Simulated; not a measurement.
**H₂Cl (doublet): correlated methods under varied settings at distance H1–H2 along a hydrogen transfer = 0.912 Å**

What do other methods and options give for H₂Cl (doublet) at this geometry, and how long do they take?

Computed with an electronic-structure code, Gaussian basis. Level: the settings change from run to run.

6 further runs of the same task are left out: 1 for a mislabelled method, 3 that didn't finish, 2 set aside as unsound or not needed.

**1. The geometry**

The geometry derives from fragments relaxed apart (PBE0/def2-TZVP) and kept rigid, so it is no stationary point. A hydrogen atom is moved between rigid fragments.

3 atoms, charge 0, spin multiplicity 2.

Atoms are counted from 1 here; the program's logs count them from 0.

No contacts short enough for the rule that draws bonds.

**2. CCSDT on UHF/cc-pVDZ**

Contents of in.yaml:

```yaml
crystal:
  periodic: [false, false, false]
  atoms:
    - {symbol: H, position_ang: [0.000000, 0.000000, -1.196667]}
    - {symbol: H, position_ang: [0.000000, 0.000000, -0.284667]}
    - {symbol: Cl, position_ang: [0.000000, 0.000000, 1.481333]}
basis:
  gaussian: {orbitals: cc-pVDZ}
magnetization: {spin_polarized: true, initial_magnetization: 1}
correlation: {method: ccsdt, electrons: outside_noble_gas}
```

Started as:

```bash
> dft run in.yaml --threads 1 --pin off --events-out ev --progress --plain --max-ram 2393MiB
```

Standard output:

```text
Functional definition: HF
  name "HF"
  cite "Fock, Z. Phys. 61, 126 (1930) doi:10.1007/BF01340294"
  parent pbe
  exchange = exact_x
  correlation = 0
474 factors; integrals over basis functions are off by at most 1.3e-7 eV
mean field evaluation 1: about -12531.8701 eV, gradient 7.9e0 eV
mean field evaluation 2: about -12531.8775 eV, gradient 7.9e0 eV
mean field evaluation 4: about -12532.7175 eV, gradient 1.7e0 eV
mean field evaluation 8: about -12532.7867 eV, gradient 2.3e-3 eV
mean field evaluation 16: about -12532.7103 eV, gradient 1.7e0 eV
mean field evaluation 32: about -12532.2013 eV, gradient 6.9e-1 eV
mean field evaluation 64: about -12532.1648 eV, gradient 1.9e-5 eV
mean field evaluation 96: about -12532.1648 eV, gradient 8.5e-4 eV
mean field evaluation 128: about -12530.0490 eV, gradient 1.2e1 eV
mean field -12532.78668908 eV, -460.5714157956 hartree, gradient 2.7e-6 eV, S^2 0.788656; 9 other end points of the search recorded, 0 dependent functions left out
determinant -12532.78668908 eV, -460.5714157956 hartree, with singles and doubles -12537.44923280 eV, -460.7427611172 hartree
determinant -12532.16478618 eV, -460.5485612856 hartree, with singles and doubles -12536.76769207 eV, -460.7177149572 hartree
5 core orbitals not correlated: weight in the atoms' cores, before any rotation towards them, 1.000 or more for the frozen orbitals, at most 0.000 for the correlated occupied ones
reference -12532.78668908 eV, -460.5714157956 hartree; 5, 4 occupied and 18, 19 virtual orbitals, 474 factors
second order -3.96148117 eV of doubles, -0.00000000 eV of singles
cycle   1  -4.45989496 eV  change   -5.0e-1 eV  update   5.2e-2
cycle   2  -4.68656224 eV  change   -2.3e-1 eV  update   2.4e-2
cycle   3  -4.72955140 eV  change   -4.3e-2 eV  update   1.1e-2
cycle   4  -4.73067571 eV  change   -1.1e-3 eV  update   4.9e-3
cycle   5  -4.73166479 eV  change   -9.9e-4 eV  update   1.9e-3
cycle   6  -4.73213965 eV  change   -4.7e-4 eV  update   9.6e-4
cycle   7  -4.73223682 eV  change   -9.7e-5 eV  update   5.2e-4
cycle   8  -4.73224847 eV  change   -1.2e-5 eV  update   1.8e-4
cycle   9  -4.73220604 eV  change    4.2e-5 eV  update   5.7e-5
cycle  10  -4.73220032 eV  change    5.7e-6 eV  update   2.2e-5
cycle  11  -4.73219927 eV  change    1.1e-6 eV  update   8.3e-6
cycle  12  -4.73219565 eV  change    3.6e-6 eV  update   2.7e-6
cycle  13  -4.73219524 eV  change    4.1e-7 eV  update   1.1e-6
cycle  14  -4.73219483 eV  change    4.1e-7 eV  update   3.6e-7
Total energy: -12537.51888391 eV, -460.7453207481 hartree
```

It took 1.3 s on 1 thread of Intel Xeon 6975P-C, shared host.

From the report: ⟨S²⟩ of the determinant 0.789 (pure doublet: 0.75); correlation -4.7322 eV; T1 0.015; largest double amplitude 0.08.

**3. HF/aug-cc-pVDZ**

Contents of in.yaml:

```yaml
crystal:
  periodic: [false, false, false]
  atoms:
    - {symbol: H, position_ang: [0.000000, 0.000000, -1.196667]}
    - {symbol: H, position_ang: [0.000000, 0.000000, -0.284667]}
    - {symbol: Cl, position_ang: [0.000000, 0.000000, 1.481333]}
basis:
  gaussian: {orbitals: aug-cc-pVDZ}
magnetization: {spin_polarized: false, initial_magnetization: 1}
hamiltonian: {xc: hf}
output: {orbitals: {seedname: orbitals}}
```

Launched as before.

Standard output:

```text
Functional definition: HF
  name "HF"
  cite "Fock, Z. Phys. 61, 126 (1930) doi:10.1007/BF01340294"
  parent pbe
  exchange = exact_x
  correlation = 0
434 factors; integrals over basis functions are off by at most 1.0e-3 eV
mean field evaluation 1: about -12531.8340 eV, gradient 8.1e0 eV
mean field evaluation 2: about -12531.8341 eV, gradient 8.1e0 eV
mean field evaluation 4: about -12532.5142 eV, gradient 1.6e0 eV
mean field evaluation 8: about -12532.6150 eV, gradient 6.8e-2 eV
mean field evaluation 16: about -12532.3764 eV, gradient 1.0e0 eV
mean field evaluation 32: about -12532.0956 eV, gradient 2.7e-1 eV
mean field -12532.61507875 eV, -460.5651092324 hartree, gradient 1.7e-5 eV, S^2 0.750000; 3 other end points of the search recorded, 0 dependent functions left out
reference -12532.61507875 eV, -460.5651092324 hartree; 10, 9 occupied and 35, 36 virtual orbitals, 434 factors
Total energy: -12532.61507875 eV, -460.5651092324 hartree
```

Wall time 0.27 s (1 thread of Intel Xeon 6975P-C, shared host).

**4. CISDT/def2-SVP**

Changes to in.yaml since step 3:

```diff
@@ -7,5 +7,5 @@
 basis:
-  gaussian: {orbitals: aug-cc-pVDZ}
+  gaussian: {orbitals: def2-SVP}
 magnetization: {spin_polarized: false, initial_magnetization: 1}
-hamiltonian: {xc: hf}
-output: {orbitals: {seedname: orbitals}}
+correlation: {active_space: {ras: {orbitals: [4, 1, 18], electrons: 9, max_holes: 3, max_particles: 3}, fixed_orbitals: true}}
+output: {forces: true}
```

Launched as before.

Standard output:

```text
Functional definition: HF
  name "HF"
  cite "Fock, Z. Phys. 61, 126 (1930) doi:10.1007/BF01340294"
  parent pbe
  exchange = exact_x
  correlation = 0
264 factors; integrals over basis functions are off by at most 1.4e-3 eV
mean field evaluation 1: about -12527.6004 eV, gradient 8.2e0 eV
mean field evaluation 2: about -12527.6010 eV, gradient 8.2e0 eV
mean field evaluation 4: about -12528.3216 eV, gradient 1.7e0 eV
mean field evaluation 8: about -12528.4211 eV, gradient 1.0e-3 eV
mean field evaluation 16: about -12527.9491 eV, gradient 2.2e-4 eV
mean field evaluation 32: about -12528.4195 eV, gradient 2.5e-1 eV
mean field -12528.42113573 eV, -460.4109846693 hartree, gradient 2.7e-6 eV, S^2 0.750000; 7 other end points of the search recorded, 0 dependent functions left out
reference -12528.42113573 eV, -460.4109846693 hartree; 10, 9 occupied and 18, 19 virtual orbitals, 264 factors
state -12533.14002423 eV, -460.5844006230 hartree
the calculation of the forces begins
Total energy: -12533.14002423 eV, -460.5844006230 hartree
Atom 0 at     0.000000     0.000000    -1.196667 Å, force     0.000000    -0.000000     2.293163 eV/Å
Atom 1 at     0.000000     0.000000    -0.284667 Å, force     0.000000     0.000000    -2.390752 eV/Å
Atom 2 at     0.000000     0.000000     1.481333 Å, force    -0.000000     0.000000     0.097589 eV/Å
Dipole moment:     0.000000     0.000000    -0.155300 e Å
```

Run time: 2.9 s. Hardware: 1 thread of Intel Xeon 6975P-C, shared host.

From the report: 82,184 determinants.

**5. CCSDT on ROHF/6-31++G****

Contents of in.yaml:

```yaml
crystal:
  periodic: [false, false, false]
  atoms:
    - {symbol: H, position_ang: [0.000000, 0.000000, -1.196667]}
    - {symbol: H, position_ang: [0.000000, 0.000000, -0.284667]}
    - {symbol: Cl, position_ang: [0.000000, 0.000000, 1.481333]}
basis:
  gaussian: {orbitals: "6-31++G**", point_charges: [{charge: -1.00, position_ang: [3.491, 0.088, 0.932]}]}
magnetization: {spin_polarized: false, initial_magnetization: 1}
correlation: {method: ccsdt, electrons: outside_noble_gas}
scf: {lower_state_search: off}
```

Same command.

Standard output:

```text
Functional definition: HF
  name "HF"
  cite "Fock, Z. Phys. 61, 126 (1930) doi:10.1007/BF01340294"
  parent pbe
  exchange = exact_x
  correlation = 0
these checks for a lower state are left out or cut short: stability, starts, cluster_reference, orbital_swaps, neighbouring_geometries, increment
523 factors; integrals over basis functions are off by at most 1.6e-7 eV
mean field evaluation 1: about -12531.0945 eV, gradient 8.1e0 eV
mean field evaluation 2: about -12531.0988 eV, gradient 8.1e0 eV
mean field evaluation 4: about -12531.8297 eV, gradient 1.7e0 eV
mean field evaluation 8: about -12531.9257 eV, gradient 2.5e-1 eV
mean field -12531.92660929 eV, -460.5398084464 hartree, gradient 2.2e-6 eV, S^2 0.750000; 0 other end points of the search recorded, 0 dependent functions left out
5 core orbitals not correlated: weight in the atoms' cores, before any rotation towards them, 1.000 or more for the frozen orbitals, at most 0.000 for the correlated occupied ones
reference -12531.92660929 eV, -460.5398084464 hartree; 5, 4 occupied and 25, 26 virtual orbitals, 523 factors
second order -3.90253348 eV of doubles, -0.10157352 eV of singles
cycle   1  -4.48979828 eV  change   -4.8e-1 eV  update   5.6e-2
cycle   2  -4.73354643 eV  change   -2.4e-1 eV  update   2.4e-2
cycle   3  -4.77069934 eV  change   -3.7e-2 eV  update   1.3e-2
cycle   4  -4.76803597 eV  change    2.7e-3 eV  update   7.7e-3
cycle   5  -4.77005181 eV  change   -2.0e-3 eV  update   3.1e-3
cycle   6  -4.77106705 eV  change   -1.0e-3 eV  update   1.1e-3
cycle   7  -4.77120522 eV  change   -1.4e-4 eV  update   7.0e-4
cycle   8  -4.77140728 eV  change   -2.0e-4 eV  update   6.2e-4
cycle   9  -4.77139206 eV  change    1.5e-5 eV  update   5.7e-4
cycle  10  -4.77130053 eV  change    9.2e-5 eV  update   5.1e-4
cycle  11  -4.77164052 eV  change   -3.4e-4 eV  update   3.8e-4
cycle  12  -4.77155129 eV  change    8.9e-5 eV  update   2.0e-4
cycle  13  -4.77157749 eV  change   -2.6e-5 eV  update   8.9e-5
cycle  14  -4.77154501 eV  change    3.2e-5 eV  update   3.6e-5
cycle  15  -4.77152516 eV  change    2.0e-5 eV  update   1.6e-5
cycle  16  -4.77151689 eV  change    8.3e-6 eV  update   8.1e-6
cycle  17  -4.77151705 eV  change   -1.6e-7 eV  update   3.5e-6
cycle  18  -4.77151946 eV  change   -2.4e-6 eV  update   1.8e-6
cycle  19  -4.77152138 eV  change   -1.9e-6 eV  update   8.3e-7
cycle  20  -4.77152201 eV  change   -6.3e-7 eV  update   4.0e-7
Total energy: -12536.69813130 eV, -460.7151586461 hartree
Checks for a lower state left out: stability, starts, cluster_reference, orbital_swaps, neighbouring_geometries, increment
```

Wall time 2.9 s (1 thread of Intel Xeon 6975P-C, shared host).

From the report: correlation -4.7715 eV; T1 0.028; largest double amplitude 0.07.

**6. All runs side by side**

| level | correlated | functions | energy (eV) | time |
| --- | --- | --- | --- | --- |
| CCSDT on UHF/cc-pVDZ | outside noble gas | 28 | -12537.5189 | 1.3 s |
| HF/aug-cc-pVDZ |  | 45 | -12532.6151 | 0.27 s |
| CISDT/def2-SVP | outside noble gas | 28 | -12533.1400 | 2.9 s |
| CCSDT on ROHF/6-31++G** (beside a point charge) | outside noble gas | 35 | -12536.6981 | 2.9 s |

**7. Results**

| quantity | value |
| --- | --- |
| runs | 4 |
| quickest | HF/aug-cc-pVDZ, 0.27 s |
| slowest | CCSDT on ROHF/6-31++G** (beside a point charge), 2.9 s |

**Reading.** Total energies in different bases, with other cores or another treatment of relativity can't be set against each other. CCSDT on ROHF/6-31++G** (beside a point charge) took 11 times as long as HF/aug-cc-pVDZ; the jobs differ in more than the method.
